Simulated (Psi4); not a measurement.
**C2H4 (ethylene): a chain of runs**

Aim: a structure relaxation (singlet C2H4, r2SCAN-3c/def2-mTZVPP), then the energy (doublet [C2H4]+, U-r2SCAN-3c/def2-mTZVPP), then a geometry optimisation (doublet [C2H4]+, U-r2SCAN-3c/def2-mTZVPP), then the energy (singlet C2H4, r2SCAN-3c/def2-mTZVPP) of C2H4. 

The results are computed with Psi4 1.11.

**Experimental background.**

NIST CCCBDB quotes, for the gas: adiabatic ionisation energy 10.51 eV.

How close the calculation comes is told below.

## 1. The molecule

The species is C2H4 (6 atoms), meant as a singlet with charge 0. SMILES: `C=C`. The shape is that of a GFN2-xTB optimisation. The run starts from this shape.

Bond lengths: C1–C2 1.316 Å, C1–H3 1.078 Å, C1–H4 1.078 Å, C2–H5 1.078 Å, C2–H6 1.078 Å. Angles: C1–C2–H5 122.0°, C1–C2–H6 122.0°, C2–C1–H3 122.0°, C2–C1–H4 122.0°, H5–C2–H6 116.0°, H3–C1–H4 116.0°.

## 2. A structure relaxation at r2SCAN-3c/def2-mTZVPP (density fitting) (run 1)

The input, calc.py:

```python
import psi4

psi4.set_memory('1600 MB')
psi4.set_num_threads(1)
psi4.set_output_file('run.log', False)

molecule = psi4.geometry("""
0 1
C
C 1 1.316363
H 1 1.077843 2 121.99474
H 1 1.077787 3 115.98981 2 -179.95438
H 2 1.07782 1 122.0197 4 -0.18119
H 2 1.077763 5 115.96719 1 179.91851
units angstrom
symmetry c1
""")

psi4.set_options({
    'reference': 'rks',
})

energy_value, wavefunction = psi4.optimize("R2SCAN-3C", return_wfn=True)
print(f'total energy {energy_value:.8f} hartree = {energy_value * 27.211386:.5f} eV')
print(molecule.to_string(dtype='xyz', units='Angstrom'))
```

Command:

```sh
$ python calc.py
```

run.log:

```text
[...]
  Running in c1 symmetry.
[...]
  Nuclear repulsion =   33.665854202048706
[...]
  Multiplicity = 1
[...]
  Nalpha       = 8
  Nbeta        = 8
[...]
    Number of basis functions: 58
[...]
WARNING  [psi4.optking.displace:418] 	Unable to completely converge to displaced geometry.
[...]
   @DF-RKS iter   0:   -78.55608470674133   -7.85561e+01   1.62786e-05
[...]
   @DF-RKS iter   6:   -78.55599711904516   -1.02318e-12   2.19465e-09 DIIS
[...]
    Orbital Energies [Eh]
    ---------------------
    Doubly Occupied:
       1A    -10.034252     2A    -10.033480     3A     -0.729428
       4A     -0.548946     5A     -0.438493     6A     -0.388873
       7A     -0.323743     8A     -0.254590
[...]
  @DF-RKS Final Energy:   -78.55599711904516
   => Energetics <=
    Nuclear Repulsion Energy =             33.4124584242894613
    One-Electron Energy =                -170.4167787646404406
    Two-Electron Energy =                  70.6938470353808270
    DFT Exchange-Correlation Energy =     -12.2465985163631839
    Empirical Dispersion Energy =           0.0010747022881712
    VV10 Nonlocal Energy =                  0.0000000000000000
    Total Energy =                        -78.5559971190451591
[...]
  -Total Gradient:
     Atom            X                  Y                   Z
    ------   -----------------  -----------------  -----------------
       1       -0.000006222102     0.000000491498     0.000012145698
       2       -0.000009237642    -0.000000433316    -0.000012370005
       3        0.000003636709     0.000002467128    -0.000001195220
       4        0.000003220783    -0.000002775617    -0.000001203814
       5        0.000004447688    -0.000002481131     0.000001274906
       6        0.000004031135     0.000002731707     0.000001348428
[...]
```

The script printed:

```text
Optimizer: Optimization complete!
total energy -78.55599712 hartree = -2137.61756 eV
6
0 1 C2H4
C                    -0.000009365339     0.000000034289    -0.663573772740
C                    -0.000009365339     0.000000034289     0.663573673405
H                    -0.000009365339     0.924787576014    -1.232972657743
H                     0.000101889186    -0.924789341521    -1.232970578588
H                     0.000125879835    -0.924787667878     1.232972509323
H                     0.000004619303     0.924788616833     1.232971909766
```

Run time: 32 s. Hardware: 1 thread of AMD EPYC 7R43 (Zen 3), shared host; peak memory 0.75 GiB.

The path in brief:

```csv
step,energy from the first frame kept (eV),largest force (eV/Å)
0,0.0000,0.4136
1,-0.0091,0.0369
2,-0.0093,0.0247
3,-0.0093,0.0008
```

After the run. Bond lengths: C1–C2 1.327 Å, C1–H3 1.086 Å, C1–H4 1.086 Å, C2–H5 1.086 Å, C2–H6 1.086 Å. Angles: C1–C2–H5 121.6°, C1–C2–H6 121.6°, C2–C1–H3 121.6°, C2–C1–H4 121.6°, H5–C2–H6 116.8°, H3–C1–H4 116.8°.

## 3. The doublet cation: a single-point energy at U-r2SCAN-3c/def2-mTZVPP (density fitting) (run 2)

The input, calc.dat:

```
memory 1.6 GB

molecule mol {
  1 2
  C
  C 1 1.327147
  H 1 1.086024 2 121.6209
  H 1 1.086025 3 116.75829 2 -179.99346
  H 2 1.086024 1 121.62091 3 -179.99162
  H 2 1.086023 5 116.7582 1 -179.99112
  symmetry c1
}

set {
  reference uks
}

result, w = energy("r2scan-3c", return_wfn=True)
```

Command:

```sh
$ psi4 -i calc.dat -o calc.out -n 1
```

calc.out:

```text
[...]
  Running in c1 symmetry.
[...]
  Nuclear repulsion =   33.412461808382744
[...]
  Multiplicity = 2
[...]
  Nalpha       = 8
  Nbeta        = 7
[...]
    Number of basis functions: 58
[...]
   @DF-UKS iter   1:   -78.08291969457042   -8.23307e-02   7.31958e-03 ADIIS/DIIS
[...]
   @DF-UKS iter   7:   -78.17075444904991   -2.83656e-08   3.12150e-07 DIIS
[...]
   @S^2 Observed:                7.536804256E-01
[...]
  @DF-UKS Final Energy:   -78.17075444904991
   => Energetics <=
    Nuclear Repulsion Energy =             33.4124618083827443
    One-Electron Energy =                -165.1975253382281039
    Two-Electron Energy =                  65.5981467125739073
    DFT Exchange-Correlation Energy =     -11.9849883285595915
    Empirical Dispersion Energy =           0.0011506967811341
    VV10 Nonlocal Energy =                  0.0000000000000000
    Total Energy =                        -78.1707544490499089
[...]
 Multipole Moments:
 ------------------------------------------------------------------------------------
     Multipole            Electronic (a.u.)      Nuclear  (a.u.)        Total (a.u.)
 ------------------------------------------------------------------------------------
 L = 1.  Multiply by 2.5417464519 to convert [e a0] to [Debye]
 Dipole X            :         -0.0001663            0.0002095            0.0000432
 Dipole Y            :          0.0000014           -0.0000019           -0.0000005
 Dipole Z            :         -0.0000001            0.0000003            0.0000003
 Magnitude           :                                                    0.0000432
[...]
```

Run time: 13 s. Hardware: 1 thread of AMD EPYC 7R43 (Zen 3), shared host; peak memory 0.71 GiB.

## 4. The doublet cation: a structure relaxation at U-r2SCAN-3c/def2-mTZVPP (density fitting) (run 3)

The input, input.dat:

```
memory 1600 MB

molecule geom {
  1 2
  C     -0.087557    -0.642000    -0.143380
  C      0.087395     0.641943     0.143330
  H      0.032983    -1.415153     0.609715
  H     -0.358327    -0.970561    -1.142470
  H     -0.033276     1.415107    -0.609733
  H      0.358043     0.970515     1.142448
  units angstrom
  symmetry c1
}

set globals {
  reference uks
}

e_tot, wfn = opt("r2scan-3c", return_wfn=True)
print_variables()
```

Command:

```sh
$ psi4 -i input.dat -o output.dat -n 1
```

output.dat:

```text
[...]
  Running in c1 symmetry.
[...]
  Nuclear repulsion =   33.412456488321091
[...]
  Multiplicity = 2
[...]
  Nalpha       = 8
  Nbeta        = 7
[...]
    Number of basis functions: 58
[...]
   @DF-UKS iter   1:   -78.08291989869201   -8.23312e-02   7.31957e-03 ADIIS/DIIS
[...]
   @DF-UKS iter   5:   -78.17816480395794   -9.66338e-13   3.57749e-09 DIIS
[...]
   @S^2 Observed:                7.538423700E-01
[...]
  @DF-UKS Final Energy:   -78.17816480395794
   => Energetics <=
    Nuclear Repulsion Energy =             32.2503957418161917
    One-Electron Energy =                -162.9999707350121412
    Two-Electron Energy =                  64.4978558486462106
    DFT Exchange-Correlation Energy =     -11.9274799366593971
    Empirical Dispersion Energy =           0.0010342772511919
    VV10 Nonlocal Energy =                  0.0000000000000000
    Total Energy =                        -78.1781648039579409
[...]
  -Total Gradient:
     Atom            X                  Y                   Z
    ------   -----------------  -----------------  -----------------
       1        0.000013491958     0.000086826150     0.000019017803
       2       -0.000010069962    -0.000087092652    -0.000019849328
       3       -0.000000857313    -0.000000086947    -0.000001053318
       4       -0.000000921658    -0.000000598548     0.000001276704
       5       -0.000000292565     0.000000173294     0.000001337657
       6       -0.000001339553     0.000000777784    -0.000000732188
[...]
```

Standard output:

```text
Optimizer: Optimization complete!
```

It took 57 s on 1 thread of AMD EPYC 7R43 (Zen 3), shared host; peak memory 0.75 GiB.

Steps, from the record of the run:

```csv
step,energy from the first frame kept (eV),largest force (eV/Å)
0,0.0000,4.7190
1,-0.1956,0.4850
2,-0.2010,0.1498
3,-0.2016,0.0222
4,-0.2016,0.0046
```

After the run. Bond lengths: C1–C2 1.416 Å, C1–H3 1.089 Å, C1–H4 1.089 Å, C2–H5 1.089 Å, C2–H6 1.089 Å. Angles: C1–C2–H5 120.6°, C1–C2–H6 120.6°, C2–C1–H3 120.6°, C2–C1–H4 120.6°, H5–C2–H6 118.7°, H3–C1–H4 118.7°.

## 5. A single-point energy at r2SCAN-3c/def2-mTZVPP (density fitting) (run 4)

The input, c2h4.xyz:

```xyz
6
C2H4
C     -0.093442    -0.685174    -0.153021
C      0.093266     0.685118     0.152974
H      0.031568    -1.447453     0.614606
H     -0.364840    -0.997047    -1.160506
H     -0.031799     1.447402    -0.614639
H      0.364661     0.996992     1.160460
```

The input, c2h4.py:

```python
import psi4

psi4.set_memory(1600000000)
psi4.set_num_threads(1)
psi4.core.set_output_file('c2h4.out', False)

with open('c2h4.xyz') as f:
    atoms = ''.join(f.readlines()[2:])
geom = psi4.geometry('0 1\n' + atoms + '')

psi4.set_options({
    'reference': 'rks',
})

e_tot, wfn = psi4.energy("r2scan-3c", molecule=geom, return_wfn=True)
print('E =', round(e_tot, 9))
for k, v in sorted(psi4.core.scalar_variables().items()):
    print(f'{k:45s} {v:18.10f}')
```

Command:

```sh
$ python c2h4.py
```

c2h4.out:

```text
[...]
  Running in c1 symmetry.
[...]
  Nuclear repulsion =   32.250397158137297
[...]
  Multiplicity = 1
[...]
  Nalpha       = 8
  Nbeta        = 8
[...]
    Number of basis functions: 58
[...]
   @DF-RKS iter   1:   -78.30610871142302   -3.84249e-01   1.15786e-02 ADIIS/DIIS
[...]
   @DF-RKS iter   6:   -78.54848316765083   -4.73928e-07   7.26966e-07 DIIS
[...]
    Orbital Energies [Eh]
    ---------------------
    Doubly Occupied:
       1A    -10.048502     2A    -10.048154     3A     -0.711807
       4A     -0.555227     5A     -0.432889     6A     -0.376991
       7A     -0.336310     8A     -0.242678
[...]
  @DF-RKS Final Energy:   -78.54848316765083
   => Energetics <=
    Nuclear Repulsion Energy =             32.2503971581372966
    One-Electron Energy =                -168.1138472599659792
    Two-Electron Energy =                  69.4988873856652987
    DFT Exchange-Correlation Energy =     -12.1848792718432435
    Empirical Dispersion Energy =           0.0009588203557867
    VV10 Nonlocal Energy =                  0.0000000000000000
    Total Energy =                        -78.5484831676508293
[...]
 Multipole Moments:
 ------------------------------------------------------------------------------------
     Multipole            Electronic (a.u.)      Nuclear  (a.u.)        Total (a.u.)
 ------------------------------------------------------------------------------------
 L = 1.  Multiply by 2.5417464519 to convert [e a0] to [Debye]
 Dipole X            :          0.0000304           -0.0000466           -0.0000162
 Dipole Y            :          0.0000147            0.0000048            0.0000195
 Dipole Z            :         -0.0000035            0.0000120            0.0000085
 Magnitude           :                                                    0.0000267
[...]
```

The script printed:

```text
E = -78.548483168
CURRENT ENERGY                                    -78.5484831677
CURRENT REFERENCE ENERGY                          -78.5484831677
DD SOLVATION ENERGY                                 0.0000000000
DFT FUNCTIONAL TOTAL ENERGY                       -78.5494419880
DFT TOTAL ENERGY                                  -78.5484831677
DFT VV10 ENERGY                                     0.0000000000
DFT XC ENERGY                                     -12.1848792718
DISPERSION CORRECTION ENERGY                        0.0009588204
GRID ELECTRONS ALPHA                                7.9999966685
GRID ELECTRONS BETA                                 7.9999966685
GRID ELECTRONS TOTAL                               15.9999933370
NUCLEAR REPULSION ENERGY                           32.2503971581
ONE-ELECTRON ENERGY                              -168.1138472600
PCM POLARIZATION ENERGY                             0.0000000000
PE ENERGY                                           0.0000000000
R2SCAN3C DISPERSION CORRECTION ENERGY              -0.0006181901
SCF ITERATION ENERGY                              -78.5484831677
SCF ITERATIONS                                      6.0000000000
SCF TOTAL ENERGY                                  -78.5484831677
TWO-ELECTRON ENERGY                                69.4988873857
XC GRID RADIAL POINTS                              75.0000000000
XC GRID SPHERICAL POINTS                          302.0000000000
XC GRID TOTAL POINTS                           130867.0000000000
```

It took 7.8 s on 1 thread of AMD EPYC 7R43 (Zen 3), shared host; peak memory 0.72 GiB.

## 6. Results

| quantity | value |
| --- | --- |
| run 1, r2SCAN-3c/def2-mTZVPP: total energy at the end | -78.55600 Eh |
| run 1, r2SCAN-3c/def2-mTZVPP: dipole moment | 0.00 D |
| run 1, r2SCAN-3c/def2-mTZVPP: HOMO energy | -6.93 eV |
| run 1, r2SCAN-3c/def2-mTZVPP: LUMO energy | -0.65 eV |
| run 1, r2SCAN-3c/def2-mTZVPP: HOMO–LUMO gap | 6.28 eV |
| doublet cation, run 2: total energy | -78.17075 Eh |
| doublet cation, run 2: HOMO energy (highest over α and β) | -16.77 eV |
| doublet cation, run 2: LUMO energy (lowest over α and β) | -13.94 eV |
| doublet cation, run 2: ⟨S²⟩ | 0.754 |
| doublet cation, run 3: total energy at the end | -78.17816 Eh |
| doublet cation, run 3: HOMO energy (highest over α and β) | -16.36 eV |
| doublet cation, run 3: LUMO energy (lowest over α and β) | -13.45 eV |
| doublet cation, run 3: ⟨S²⟩ | 0.754 |
| run 4, r2SCAN-3c/def2-mTZVPP: total energy | -78.54848 Eh |
| run 4, r2SCAN-3c/def2-mTZVPP: HOMO energy | -6.60 eV |
| run 4, r2SCAN-3c/def2-mTZVPP: LUMO energy | -1.16 eV |
| run 4, r2SCAN-3c/def2-mTZVPP: HOMO–LUMO gap | 5.44 eV |
| adiabatic ionisation energy (to the doublet cation, no zero-point term) | 10.281 eV |

The adiabatic ionisation energy (to the doublet cation, no zero-point term) is 10.28 eV (992 kJ/mol). The measured adiabatic value is 10.51 eV (NIST CCCBDB), which includes the change in zero-point energy. The optimisation (run 1, r2SCAN-3c/def2-mTZVPP) took 4 steps and changed the energy by -0.009 eV. The optimisation (doublet cation, run 3) took 5 steps and changed the energy by -0.202 eV.
